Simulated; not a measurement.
# AlH (triplet): PBE, BLYP, r2SCAN over a scan of the distance Al1–H2, cc-pVQZ, part 2 of 3

Gaussian basis; cc-pVQZ, all electrons in the functionals. Earlier steps stand in the parts before.

## (14) BLYP, 1.455 Å

Input file in.yaml:

```yaml
crystal:
  periodic: [false, false, false]
  atoms:
    - {symbol: Al, position_ang: [0.000000, 0.000000, 0.000000]}
    - {symbol: H, position_ang: [0.000000, 0.000000, 1.455000]}
basis:
  gaussian: {orbitals: cc-pVQZ}
magnetization: {spin_polarized: true, initial_magnetization: 2}
hamiltonian: {xc: {name: BLYP}}
```

Run with:

```console
$ dft run in.yaml --threads 1 --pin off --events-out ev --progress --plain --max-ram 2393MiB
```

Log, cut to the lines that bear on the results:

```text
Functional definition: BLYP
  name "BLYP"
  cite "Becke, Phys. Rev. A 38, 3098 (1988) doi:10.1103/PhysRevA.38.3098"
  cite "Lee, Yang & Parr, Phys. Rev. B 37, 785 (1988) doi:10.1103/PhysRevB.37.785"
[...]
355 factors; their error is unknown
[...]
a density is far from that of the atoms, so the factors are made again for it
528 factors; integrals over basis functions are off by at most 1.1e-3 eV
mean field -6610.10233444 eV, -242.9167803025 hartree, gradient 2.2e-5 eV, S^2 2.001828; 0 other end points of the search recorded, 0 dependent functions left out
reference -6610.10257348 eV, -242.9167890870 hartree; 8, 6 occupied and 81, 83 virtual orbitals, 528 factors
Total energy: -6610.10257348 eV, -242.9167890870 hartree
```

It took 2.2 s on 1 thread of Arm Neoverse V1, shared host.

From the report: ⟨S²⟩ of the determinant 2.002 (pure triplet: 2.00).

## (15) BLYP, 1.605 Å

Changes to in.yaml since step 14:

```diff
@@ -4,3 +4,3 @@
     - {symbol: Al, position_ang: [0.000000, 0.000000, 0.000000]}
-    - {symbol: H, position_ang: [0.000000, 0.000000, 1.455000]}
+    - {symbol: H, position_ang: [0.000000, 0.000000, 1.604550]}
 basis:
```

The command is unchanged.

Log, cut to the lines that bear on the results:

```text
Functional definition: BLYP
  name "BLYP"
  cite "Becke, Phys. Rev. A 38, 3098 (1988) doi:10.1103/PhysRevA.38.3098"
  cite "Lee, Yang & Parr, Phys. Rev. B 37, 785 (1988) doi:10.1103/PhysRevB.37.785"
[...]
355 factors; their error is unknown
[...]
a density is far from that of the atoms, so the factors are made again for it
524 factors; integrals over basis functions are off by at most 1.2e-3 eV
mean field -6610.27405915 eV, -242.9230910693 hartree, gradient 2.6e-5 eV, S^2 2.002772; 0 other end points of the search recorded, 0 dependent functions left out
reference -6610.27430207 eV, -242.9230999961 hartree; 8, 6 occupied and 81, 83 virtual orbitals, 524 factors
Total energy: -6610.27430207 eV, -242.9230999961 hartree
```

Wall time 2.2 s (1 thread of Arm Neoverse V1, shared host).

From the report: ⟨S²⟩ of the determinant 2.003 (pure triplet: 2.00).

## (16) BLYP, 1.763 Å

Changes to in.yaml since step 15:

```diff
@@ -4,3 +4,3 @@
     - {symbol: Al, position_ang: [0.000000, 0.000000, 0.000000]}
-    - {symbol: H, position_ang: [0.000000, 0.000000, 1.604550]}
+    - {symbol: H, position_ang: [0.000000, 0.000000, 1.763000]}
 basis:
```

Launched as before.

Log, cut to the lines that bear on the results:

```text
Functional definition: BLYP
  name "BLYP"
  cite "Becke, Phys. Rev. A 38, 3098 (1988) doi:10.1103/PhysRevA.38.3098"
  cite "Lee, Yang & Parr, Phys. Rev. B 37, 785 (1988) doi:10.1103/PhysRevB.37.785"
[...]
355 factors; their error is unknown
[...]
a density is far from that of the atoms, so the factors are made again for it
522 factors; integrals over basis functions are off by at most 1.3e-3 eV
mean field -6610.18942869 eV, -242.9199809572 hartree, gradient 2.5e-5 eV, S^2 2.004525; 0 other end points of the search recorded, 0 dependent functions left out
reference -6610.18967418 eV, -242.9199899788 hartree; 8, 6 occupied and 81, 83 virtual orbitals, 522 factors
Total energy: -6610.18967418 eV, -242.9199899788 hartree
```

Run time: 2 s. Hardware: 1 thread of Arm Neoverse V1, shared host.

From the report: ⟨S²⟩ of the determinant 2.005 (pure triplet: 2.00).

From 1.605 Å: +8.2 kJ/mol.

## (17) BLYP, 1.946 Å

Changes to in.yaml since step 16:

```diff
@@ -4,3 +4,3 @@
     - {symbol: Al, position_ang: [0.000000, 0.000000, 0.000000]}
-    - {symbol: H, position_ang: [0.000000, 0.000000, 1.763000]}
+    - {symbol: H, position_ang: [0.000000, 0.000000, 1.946000]}
 basis:
```

Same command.

Log, cut to the lines that bear on the results:

```text
Functional definition: BLYP
  name "BLYP"
  cite "Becke, Phys. Rev. A 38, 3098 (1988) doi:10.1103/PhysRevA.38.3098"
  cite "Lee, Yang & Parr, Phys. Rev. B 37, 785 (1988) doi:10.1103/PhysRevB.37.785"
[...]
355 factors; their error is unknown
[...]
a density is far from that of the atoms, so the factors are made again for it
517 factors; integrals over basis functions are off by at most 1.4e-3 eV
mean field -6609.95268564 eV, -242.9112808104 hartree, gradient 1.7e-5 eV, S^2 2.007571; 0 other end points of the search recorded, 0 dependent functions left out
reference -6609.95293657 eV, -242.9112900318 hartree; 8, 6 occupied and 81, 83 virtual orbitals, 517 factors
Total energy: -6609.95293657 eV, -242.9112900318 hartree
```

Wall time 2 s (1 thread of Arm Neoverse V1, shared host).

From the report: ⟨S²⟩ of the determinant 2.008 (pure triplet: 2.00).

From 1.605 Å: +31.0 kJ/mol.

## (18) BLYP, 2.165 Å

Changes to in.yaml since step 17:

```diff
@@ -4,3 +4,3 @@
     - {symbol: Al, position_ang: [0.000000, 0.000000, 0.000000]}
-    - {symbol: H, position_ang: [0.000000, 0.000000, 1.946000]}
+    - {symbol: H, position_ang: [0.000000, 0.000000, 2.165000]}
 basis:
```

The command is unchanged.

Log, cut to the lines that bear on the results:

```text
Functional definition: BLYP
  name "BLYP"
  cite "Becke, Phys. Rev. A 38, 3098 (1988) doi:10.1103/PhysRevA.38.3098"
  cite "Lee, Yang & Parr, Phys. Rev. B 37, 785 (1988) doi:10.1103/PhysRevB.37.785"
[...]
355 factors; their error is unknown
[...]
a density is far from that of the atoms, so the factors are made again for it
519 factors; integrals over basis functions are off by at most 1.4e-3 eV
mean field -6609.64698060 eV, -242.9000463575 hartree, gradient 1.3e-5 eV, S^2 2.011231; 0 other end points of the search recorded, 0 dependent functions left out
reference -6609.64723678 eV, -242.9000557718 hartree; 8, 6 occupied and 81, 83 virtual orbitals, 519 factors
Total energy: -6609.64723678 eV, -242.9000557718 hartree
```

It took 2 s on 1 thread of Arm Neoverse V1, shared host.

From the report: ⟨S²⟩ of the determinant 2.011 (pure triplet: 2.00).

From 1.605 Å: +60.5 kJ/mol.

## (19) BLYP, 2.567 Å

Changes to in.yaml since step 18:

```diff
@@ -4,3 +4,3 @@
     - {symbol: Al, position_ang: [0.000000, 0.000000, 0.000000]}
-    - {symbol: H, position_ang: [0.000000, 0.000000, 2.165000]}
+    - {symbol: H, position_ang: [0.000000, 0.000000, 2.567000]}
 basis:
```

Same command.

Log, cut to the lines that bear on the results:

```text
Functional definition: BLYP
  name "BLYP"
  cite "Becke, Phys. Rev. A 38, 3098 (1988) doi:10.1103/PhysRevA.38.3098"
  cite "Lee, Yang & Parr, Phys. Rev. B 37, 785 (1988) doi:10.1103/PhysRevB.37.785"
[...]
355 factors; their error is unknown
[...]
a density is far from that of the atoms, so the factors are made again for it
518 factors; integrals over basis functions are off by at most 7.9e-4 eV
mean field -6609.26776576 eV, -242.8861104692 hartree, gradient 1.4e-5 eV, S^2 2.011167; 0 other end points of the search recorded, 0 dependent functions left out
reference -6609.26802820 eV, -242.8861201135 hartree; 8, 6 occupied and 81, 83 virtual orbitals, 518 factors
Total energy: -6609.26802820 eV, -242.8861201135 hartree
```

Wall time 3.2 s (1 thread of Arm Neoverse V1, shared host).

From the report: ⟨S²⟩ of the determinant 2.011 (pure triplet: 2.00).

From 1.605 Å: +97.1 kJ/mol.

## (20) BLYP, 3.029 Å

Changes to in.yaml since step 19:

```diff
@@ -4,3 +4,3 @@
     - {symbol: Al, position_ang: [0.000000, 0.000000, 0.000000]}
-    - {symbol: H, position_ang: [0.000000, 0.000000, 2.567000]}
+    - {symbol: H, position_ang: [0.000000, 0.000000, 3.029000]}
 basis:
```

The command is unchanged.

Log, cut to the lines that bear on the results:

```text
Functional definition: BLYP
  name "BLYP"
  cite "Becke, Phys. Rev. A 38, 3098 (1988) doi:10.1103/PhysRevA.38.3098"
  cite "Lee, Yang & Parr, Phys. Rev. B 37, 785 (1988) doi:10.1103/PhysRevB.37.785"
[...]
355 factors; their error is unknown
[...]
a density is far from that of the atoms, so the factors are made again for it
513 factors; integrals over basis functions are off by at most 9.1e-4 eV
mean field -6609.10546152 eV, -242.8801458982 hartree, gradient 1.8e-5 eV, S^2 2.006367; 0 other end points of the search recorded, 0 dependent functions left out
reference -6609.10572599 eV, -242.8801556174 hartree; 8, 6 occupied and 81, 83 virtual orbitals, 513 factors
Total energy: -6609.10572599 eV, -242.8801556174 hartree
```

It took 3.6 s on 1 thread of Arm Neoverse V1, shared host.

From the report: ⟨S²⟩ of the determinant 2.006 (pure triplet: 2.00).

From 1.605 Å: +112.8 kJ/mol.

## (21) BLYP, 3.574 Å

Changes to in.yaml since step 20:

```diff
@@ -4,3 +4,3 @@
     - {symbol: Al, position_ang: [0.000000, 0.000000, 0.000000]}
-    - {symbol: H, position_ang: [0.000000, 0.000000, 3.029000]}
+    - {symbol: H, position_ang: [0.000000, 0.000000, 3.574000]}
 basis:
```

Same command.

Log, cut to the lines that bear on the results:

```text
Functional definition: BLYP
  name "BLYP"
  cite "Becke, Phys. Rev. A 38, 3098 (1988) doi:10.1103/PhysRevA.38.3098"
  cite "Lee, Yang & Parr, Phys. Rev. B 37, 785 (1988) doi:10.1103/PhysRevB.37.785"
[...]
355 factors; their error is unknown
[...]
a density is far from that of the atoms, so the factors are made again for it
513 factors; integrals over basis functions are off by at most 9.9e-4 eV
mean field -6609.05832894 eV, -242.8784138081 hartree, gradient 5.1e-6 eV, S^2 2.004468; 0 other end points of the search recorded, 0 dependent functions left out
reference -6609.05860636 eV, -242.8784240029 hartree; 8, 6 occupied and 81, 83 virtual orbitals, 513 factors
Total energy: -6609.05860636 eV, -242.8784240029 hartree
```

It took 4.1 s on 1 thread of Arm Neoverse V1, shared host.

From the report: ⟨S²⟩ of the determinant 2.004 (pure triplet: 2.00).

From 1.605 Å: +117.3 kJ/mol.

## (22) BLYP, 4.227 Å

Changes to in.yaml since step 21:

```diff
@@ -4,3 +4,3 @@
     - {symbol: Al, position_ang: [0.000000, 0.000000, 0.000000]}
-    - {symbol: H, position_ang: [0.000000, 0.000000, 3.574000]}
+    - {symbol: H, position_ang: [0.000000, 0.000000, 4.227000]}
 basis:
```

Launched as before.

Log, cut to the lines that bear on the results:

```text
Functional definition: BLYP
  name "BLYP"
  cite "Becke, Phys. Rev. A 38, 3098 (1988) doi:10.1103/PhysRevA.38.3098"
  cite "Lee, Yang & Parr, Phys. Rev. B 37, 785 (1988) doi:10.1103/PhysRevB.37.785"
[...]
355 factors; their error is unknown
[...]
a density is far from that of the atoms, so the factors are made again for it
514 factors; integrals over basis functions are off by at most 6.9e-4 eV
mean field -6609.04776318 eV, -242.8780255232 hartree, gradient 3.7e-6 eV, S^2 2.004058; 0 other end points of the search recorded, 0 dependent functions left out
reference -6609.04805660 eV, -242.8780363065 hartree; 8, 6 occupied and 81, 83 virtual orbitals, 514 factors
Total energy: -6609.04805660 eV, -242.8780363065 hartree
```

Wall time 6 s (1 thread of Arm Neoverse V1, shared host).

From the report: ⟨S²⟩ of the determinant 2.004 (pure triplet: 2.00).

From 1.605 Å: +118.3 kJ/mol.

## (23) BLYP, 5.575 Å

Changes to in.yaml since step 22:

```diff
@@ -4,3 +4,3 @@
     - {symbol: Al, position_ang: [0.000000, 0.000000, 0.000000]}
-    - {symbol: H, position_ang: [0.000000, 0.000000, 4.227000]}
+    - {symbol: H, position_ang: [0.000000, 0.000000, 5.575000]}
 basis:
```

The command is unchanged.

Log, cut to the lines that bear on the results:

```text
Functional definition: BLYP
  name "BLYP"
  cite "Becke, Phys. Rev. A 38, 3098 (1988) doi:10.1103/PhysRevA.38.3098"
  cite "Lee, Yang & Parr, Phys. Rev. B 37, 785 (1988) doi:10.1103/PhysRevB.37.785"
[...]
355 factors; their error is unknown
[...]
a density is far from that of the atoms, so the factors are made again for it
515 factors; integrals over basis functions are off by at most 2.5e-4 eV
[...]
mean field -6609.04852402 eV, -242.8780534837 hartree, gradient 3.2e-6 eV, S^2 2.003910; 0 other end points of the search recorded, 0 dependent functions left out
reference -6609.04885074 eV, -242.8780654906 hartree; 8, 6 occupied and 81, 83 virtual orbitals, 515 factors
Total energy: -6609.04885074 eV, -242.8780654906 hartree
```

Wall time 5.5 s (1 thread of Arm Neoverse V1, shared host).

From the report: ⟨S²⟩ of the determinant 2.004 (pure triplet: 2.00).

From 1.605 Å: +118.2 kJ/mol.

## (24) r2SCAN, 1.289 Å

Input file in.yaml:

```yaml
crystal:
  periodic: [false, false, false]
  atoms:
    - {symbol: Al, position_ang: [0.000000, 0.000000, 0.000000]}
    - {symbol: H, position_ang: [0.000000, 0.000000, 1.289000]}
basis:
  gaussian: {orbitals: cc-pVQZ}
magnetization: {spin_polarized: true, initial_magnetization: 2}
hamiltonian: {xc: {name: r2SCAN}}
```

The command is unchanged.

Log, cut to the lines that bear on the results:

```text
Functional definition: r2SCAN
  name "r2SCAN"
  cite "Furness, Kaplan, Ning, Perdew & Sun, J. Phys. Chem. Lett. 11, 8208 (2020) doi:10.1021/acs.jpclett.0c02405"
  cite "Furness, Kaplan, Ning, Perdew & Sun, J. Phys. Chem. Lett. 11, 9248 (2020) doi:10.1021/acs.jpclett.0c03077"
  parent r2scan
[...]
355 factors; their error is unknown
[...]
mean field -6608.54819751 eV, -242.8596668238 hartree, gradient 6.9e-5 eV, S^2 2.002263; 1 other end points of the search recorded, 0 dependent functions left out
reference -6608.54821651 eV, -242.8596675218 hartree; 8, 6 occupied and 81, 83 virtual orbitals, 355 factors
Total energy: -6608.54821651 eV, -242.8596675218 hartree
```

Wall time 2.9 s (1 thread of Arm Neoverse V1, shared host).

From the report: ⟨S²⟩ of the determinant 2.002 (pure triplet: 2.00).

## (25) r2SCAN, 1.455 Å

Changes to in.yaml since step 24:

```diff
@@ -4,3 +4,3 @@
     - {symbol: Al, position_ang: [0.000000, 0.000000, 0.000000]}
-    - {symbol: H, position_ang: [0.000000, 0.000000, 1.289000]}
+    - {symbol: H, position_ang: [0.000000, 0.000000, 1.455000]}
 basis:
```

Launched as before.

Log, cut to the lines that bear on the results:

```text
Functional definition: r2SCAN
  name "r2SCAN"
  cite "Furness, Kaplan, Ning, Perdew & Sun, J. Phys. Chem. Lett. 11, 8208 (2020) doi:10.1021/acs.jpclett.0c02405"
  cite "Furness, Kaplan, Ning, Perdew & Sun, J. Phys. Chem. Lett. 11, 9248 (2020) doi:10.1021/acs.jpclett.0c03077"
  parent r2scan
[...]
355 factors; their error is unknown
[...]
mean field -6609.30964219 eV, -242.8876493994 hartree, gradient 1.7e-5 eV, S^2 2.003101; 3 other end points of the search recorded, 0 dependent functions left out
reference -6609.30966154 eV, -242.8876501107 hartree; 8, 6 occupied and 81, 83 virtual orbitals, 355 factors
Total energy: -6609.30966154 eV, -242.8876501107 hartree
```

Run time: 2.9 s. Hardware: 1 thread of Arm Neoverse V1, shared host.

From the report: ⟨S²⟩ of the determinant 2.003 (pure triplet: 2.00).

(Continued in part 3 of 3.)
